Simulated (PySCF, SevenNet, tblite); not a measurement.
# Cohesive energy of zinc-blende BP: levels of theory against measurement

Reference value: 5.14 eV/atom (measured, static lattice: zero-point vibration energy added, sources range from 5.14 to 5.20; as tabulated in Mejia-Rodriguez and Trickey (2018), arXiv:1807.09216).

Question: What do GFN2-xTB, IPEA1-xTB, SevenNet-0, SevenNet-l3i5, Hartree–Fock, MP2 give, and how far is each from the reference?

Answer: 
| level (code) | value (eV/atom) | cell (Å³/atom) | error (eV/atom) |
|---|---|---|---|
| GFN2-xTB (tblite) | 6.18 | 11.90 | +1.04 |
| IPEA1-xTB (tblite) | 9.30 | 11.58 | +4.16 |
| SevenNet-0 (SevenNet) | 5.26 | 11.64 | +0.12 |
| SevenNet-l3i5 (SevenNet) | 5.00 | 11.74 | -0.14 |
| Hartree–Fock (PySCF) | 3.40 ± 0.1 | 11.98 | -1.74 |
| MP2 (PySCF) | 5.64 ± 0.1 | 11.31 | +0.50 |

Leaving aside GFN2-xTB, IPEA1-xTB, SevenNet-0, SevenNet-l3i5, which can be fitted to such values or carry a doubt: Of these levels MP2 (+0.50 eV/atom) comes nearest. Hartree–Fock (-1.74 eV/atom) misses by most. Neither of these two lands within 0.2 eV/atom: even the nearer is off by 0.50 eV/atom.

A ± on a computed value is a rough bar: the spread of its extrapolation, a floor set from checks against published values, or a statistical error. GFN2-xTB, IPEA1-xTB: the free atoms are run in the same model without spin. GFN2-xTB: the method was fitted mainly to molecules. GFN2-xTB, IPEA1-xTB: the run uses a supercell at the zone centre in place of a k mesh. IPEA1-xTB: this parameter set was refitted to ionisation energies, not structures. SevenNet-0, SevenNet-l3i5: free atoms can lie outside what these potentials were trained on. Each level is taken at its own relaxed cell.

Machine-learned potentials (SevenNet-0, SevenNet-l3i5) are trained on DFT data, which may include these solids.

Differences are worked out from the printed values.
